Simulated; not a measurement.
AlCo (CsCl type, Pm-3m), PBE in a plane-wave PAW code, all energies at zero smearing, with the estimated change up to a 700 eV cutoff added, with one set of potentials and settings (totals compare only within such a set). Cell of 2 atoms (1 Co, 1 Al): -5664.849 eV.

```
element                                reference phase  E (eV/atom)
-------  ---------------------------------------------  -----------
Co       P6_3/mmc, 2 atoms in the cell, spin-polarised   -5126.1613
Al                          Fm-3m, 1 atoms in the cell    -537.5055
```

Formation energy per atom, worked out: (-5664.849 − 1×(-5126.1613) − 1×(-537.5055))/2 = -0.591 eV/atom (-57 kJ per mol of atoms), at 0 K, without zero-point energy or fitted corrections.

Measured, for comparison: ΔH_f (eV/atom) -0.54 [room temperature; 298 K; as given in Amanda Wang, Ryan Kingsbury, Matthew McDermott et al., Scientific Reports (2021), doi:10.1038/s41598-021-94550-5] against -0.59. The calculation is for a static lattice.

The cell was relaxed with PBE under the symmetry of its start. The workflow began spin-polarised and lost its moments. The cell computed holds one magnetic atom, so no antiferromagnetic order was within reach. The references are the lowest solids computed at this level, not always the standard phases.

Potentials: the earlier of the program's two PAW sets.
